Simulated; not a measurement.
Problem. TiPbO3 (cubic perovskite, space group No. 221) is relaxed with r²SCAN (plane waves, PAW). What lattice parameters of the conventional cell result?

Solution. a = 3.935 Å.

Problem. Is it a metal or does it have a gap at this level?

Solution. A gap of 1.92 eV.

Measured, for comparison: a (Å) 3.930 [0 K or low temperature; 0 K; as given in D. I. Bilc, R. Orlando, R. Shaltaf et al., Physical Review B (2008), arXiv:0805.0753] against 3.935. The calculation is for a static lattice.

Space group Pm-3m (cubic perovskite). This is a known high-temperature phase of the composition, computed here at zero pressure and temperature. The r²SCAN relaxation kept the symmetry of its start. At this level the phase is dynamically unstable (imaginary phonons). No spin polarisation was allowed. Spin–orbit coupling is left out wherever it is not named.

Potentials: the later of the program's two PAW sets.
